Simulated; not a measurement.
**One shape, several levels: [NO3]− (nitrate)**

We compute a comparison of 6 runs (PBE/STO-3G, PBE0/STO-3G, revPBE/STO-3G, wB97X/STO-3G, RPA@PBE/STO-3G, UMP2/STO-3G) of [NO3]− (nitrate). 

Program for the calculation: unnamed code.

9 further runs of the same task are left out: 7 that didn't finish, 2 set aside as unsound or not needed.

**Experimental background.**

Infrared spectroscopy of nitrate enclosed in a cationic sodium tert-butoxide cage, [Na₁₃(OtBu)₁₂]⁺, gives the antisymmetric stretch at 1401 cm⁻¹ and the out-of-plane bend at 834 cm⁻¹ [2]. With ¹⁵N these bands move down to 1369 and 815 cm⁻¹, which confirms their origin [2]. The shifts of 32 and 19 cm⁻¹ test the calculated motion of nitrogen in each mode.

Infrared spectra of UV-photolysed ices, NH₃/O₂ and a water-poor H₂O/CO₂/NH₃/O₂ mixture, show two strong nitrate bands at 1385 and 1335 cm⁻¹ once heating to 160 K has driven off the ammonia; they almost vanish in water-dominated ices [1]. In the free, trigonal planar ion the antisymmetric stretch is doubly degenerate, so the pair probably reflects a degeneracy lifted by the surroundings. A calculation on the isolated ion gives one frequency here, not two.

Raman spectroscopy of the caged ion places the symmetric stretch at 1076 cm⁻¹, unchanged by ¹⁵N [2], as expected for a mode in which nitrogen stays at rest.

All these are observed fundamentals of an ion in contact with its neighbours. Anharmonicity puts the harmonic frequencies of the stretches higher, by roughly 1 to 3%.

Sources

[1] "Origin of the 6.85 micron band near young stellar objects: The ammonium ion (NH4+) revisited" (2002, arXiv:astro-ph/0212230)
[2] "Endohedral Mixed Aggregates: Sodium Alkoxide Cages with Organic or Inorganic Central Anions and Variable Hull" (2021, doi:10.1002/chem.202100912)

The runs below aren't set against these values.

## Step 1: The structure to begin with

[NO3]− has 4 atoms, charge -1, and is taken as a singlet. As SMILES, `O=[N+]([O-])[O-]`. The O3–N2 distance was set to 1.558 Å, away from the relaxed value.

Bond lengths: O1–N2 1.247 Å, N2–O3 1.558 Å, N2–O4 1.247 Å. Angles: O1–N2–O3 120.0°, O1–N2–O4 120.0°, O3–N2–O4 120.0°.

## Step 2: A single-point energy at PBE/STO-3G (run 1)

in.yaml

```yaml
basis:
  gaussian: {orbitals: STO-3G}
crystal:
  periodic: [false, false, false]
  atoms:
    - {symbol: O, position_ang: [0.178923, 0.802348, 1.167801]}
    - {symbol: "N", position_ang: [-0.117597, 0.278308, 0.076271]}
    - {symbol: O, position_ang: [0.470440, -1.113360, -0.305120]}
    - {symbol: O, position_ang: [-0.884547, 0.867638, -0.710149]}
total_charge: -1
hamiltonian: {xc: pbe}
accuracy: high
```

On the command line:

```sh
dft run in.yaml --threads 1 --pin off --max-ram 3480MiB --events-out events.jsonl --progress --plain --runs-dir runs
```

Log:

```text
Warning: RAYON_NUM_THREADS=1 ignored (pool sized by the plan → 1); use --threads N
Functional definition: PBE
  name "PBE"
  parameter kappa = 0.804
  parameter beta = 0.06672455060314922
  exchange = pbe_x(kappa = kappa, mu = beta*pi^2/3)
  correlation = pbe_c(beta = beta)
368 factors; integrals over basis functions are off by at most 4.6e-8 eV
mean field evaluation 1: about -7500.7631 eV, gradient 5.9e1 eV
mean field evaluation 2: about -7392.1533 eV, gradient 1.8e2 eV
mean field evaluation 4: about -7484.6212 eV, gradient 8.1e1 eV
mean field evaluation 8: about -7510.8665 eV, gradient 3.4e-1 eV
mean field -7510.86716304 eV, -276.0192771931 hartree, gradient 7.5e-8 eV, S^2 0.000000; 0 other end points of the search recorded, 0 dependent functions left out
reference -7510.86716387 eV, -276.0192772236 hartree; 16, 16 occupied and 4, 4 virtual orbitals, 368 factors
Total energy: -7510.86716387 eV, -276.0192772236 hartree
```

Wall time 1.1 s (1 thread of Arm Neoverse V1, shared host); peak memory 0.09 GiB.

## Step 3: The energy at PBE0/STO-3G (run 2)

job.yaml

```yaml
crystal:
  periodic: [false, false, false]
  atoms:
    - {symbol: O, position_ang: [0.178923, 0.802348, 1.167801]}
    - {symbol: N, position_ang: [-0.117597, 0.278308, 0.076271]}
    - {symbol: O, position_ang: [0.470440, -1.113360, -0.305120]}
    - {symbol: O, position_ang: [-0.884547, 0.867638, -0.710149]}
basis:
  gaussian: {orbitals: STO-3G}
accuracy: high
hamiltonian: {xc: pbe0}
total_charge: -1
```

On the command line:

```sh
dft run job.yaml --threads 1 --pin off --max-ram 3480MiB --events-out events.jsonl --progress --plain --runs-dir runs
```

Log:

```text
Warning: RAYON_NUM_THREADS=1 ignored (pool sized by the plan → 1); use --threads N
Functional definition: PBE0
  name "PBE0"
  parameter a = 0.25
[... 2 set-up lines as earlier in the session ...]
  exchange = (1 - a)*pbe_x(kappa = kappa, mu = beta*pi^2/3) + a*exact_x
[... 1 set-up line as earlier in the session ...]
368 factors; integrals over basis functions are off by at most 4.6e-8 eV
mean field evaluation 1: about -7500.0243 eV, gradient 6.2e1 eV
mean field evaluation 2: about -7448.7388 eV, gradient 1.2e2 eV
mean field evaluation 4: about -7510.9392 eV, gradient 3.9e0 eV
mean field evaluation 8: about -7511.0213 eV, gradient 5.0e-2 eV
mean field evaluation 16: about -7511.0213 eV, gradient 6.8e-7 eV
mean field -7511.02130002 eV, -276.0249416225 hartree, gradient 4.9e-8 eV, S^2 0.000000; 0 other end points of the search recorded, 0 dependent functions left out
reference -7511.02130064 eV, -276.0249416453 hartree; 16, 16 occupied and 4, 4 virtual orbitals, 368 factors
Total energy: -7511.02130064 eV, -276.0249416453 hartree
```

Run time: 1 s. Hardware: 1 thread of Arm Neoverse V1, shared host; peak memory 0.09 GiB.

Runs 3 to 4 aren't shown in full; the table further down has their settings and results.

## Step 4: A single-point energy at RPA@PBE/STO-3G (run 5)

Changes to in.yaml since step 2:

```diff
@@ -9,4 +9,5 @@
     - {symbol: O, position_ang: [-0.884547, 0.867638, -0.710149]}
+accuracy: high
 total_charge: -1
 hamiltonian: {xc: pbe}
-accuracy: high
+correlation: {method: rpa, frozen_orbitals: {"N": 1, O: 1}}
```

On the command line:

```sh
dft run in.yaml --threads 1 --pin off --max-ram 3480MiB --events-out events.jsonl --progress --plain --runs-dir runs
```

Log, shortened:

```text
Warning: RAYON_NUM_THREADS=1 ignored (pool sized by the plan → 1); use --threads N
[... 2 set-up lines as earlier in the session ...]
[...]
368 factors; integrals over basis functions are off by at most 4.6e-8 eV
[...]
mean field -7510.86716304 eV, -276.0192771931 hartree, gradient 7.2e-9 eV, S^2 0.000000; 0 other end points of the search recorded, 0 dependent functions left out
4 core orbitals not correlated: weight in the atoms' cores, before any rotation towards them, 1.000 or more for the frozen orbitals, at most 0.000 for the correlated occupied ones
reference -7479.51946426 eV, -274.8672705112 hartree; 12, 12 occupied and 4, 4 virtual orbitals, 368 factors
Total energy: -7490.81792753 eV, -275.2824813778 hartree
```

Wall time 1.7 s (1 thread of Arm Neoverse V1, shared host); peak memory 0.093 GiB.

## Step 5: A single-point energy at UMP2/STO-3G (run 6)

run.yaml

```yaml
crystal:
  periodic: [false, false, false]
  atoms:
    - {symbol: O, position_ang: [0.178923, 0.802348, 1.167801]}
    - {symbol: N, position_ang: [-0.117597, 0.278308, 0.076271]}
    - {symbol: O, position_ang: [0.470440, -1.113360, -0.305120]}
    - {symbol: O, position_ang: [-0.884547, 0.867638, -0.710149]}
basis:
  gaussian:
    orbitals: STO-3G
total_charge: -1
magnetization:
  spin_polarized: true
  initial_magnetization: 0
correlation:
  method: mp2
  frozen_orbitals: {"N": 1, O: 1}
accuracy: high
```

On the command line:

```sh
dft run run.yaml --threads 1 --pin off --max-ram 3480MiB --events-out events.jsonl --progress --plain --runs-dir runs
```

Log, shortened:

```text
Warning: RAYON_NUM_THREADS=1 ignored (pool sized by the plan → 1); use --threads N
Functional definition: HF
  name "HF"
[...]
368 factors; integrals over basis functions are off by at most 4.6e-8 eV
[...]
mean field -7481.98916490 eV, -274.9580303355 hartree, gradient 1.3e-8 eV, S^2 0.639180; 15 other end points of the search recorded, 0 dependent functions left out
4 core orbitals not correlated: weight in the atoms' cores, before any rotation towards them, 1.000 or more for the frozen orbitals, at most 0.000 for the correlated occupied ones
reference -7481.98916490 eV, -274.9580303355 hartree; 12, 12 occupied and 4, 4 virtual orbitals, 368 factors
second order -3.52919550 eV of doubles, -0.00000000 eV of singles
Total energy: -7485.51836039 eV, -275.0877258778 hartree
```

It took 1 s on 1 thread of Arm Neoverse V1, shared host.

## Step 6: The series

```csv
run,level,frozen core orbitals,energy (Eh),wall time
1,PBE/STO-3G,–,-276.019277,1.1 s
2,PBE0/STO-3G,–,-276.024942,1 s
3,revPBE/STO-3G,–,-276.248040,1.1 s
4,wB97X/STO-3G,–,-276.230540,4.8 s
5,RPA@PBE/STO-3G,4,-275.282481,1.7 s
6,UMP2/STO-3G,4,-275.087726,1 s
```

## Step 7: What came out

| quantity | value |
| --- | --- |
| run 6: total energy | -275.08773 Eh |
| run 6: correlation energy (4 core orbitals frozen) | -129.7 mEh |
| run 6: ⟨S²⟩ of the reference determinant | 0.639 |

**Reading.** Totals of different functionals can't be ranked against each other. In runs 1, 2, 3, 4, 5, 6 the basis is minimal, so the values are rough. Spin contamination of the reference: run 6 ⟨S²⟩ = 0.64. Where it is this large, the reference is a mixture of spin states, and values that rest on it are in doubt. All runs together took 11 s, the longest 4.8 s.
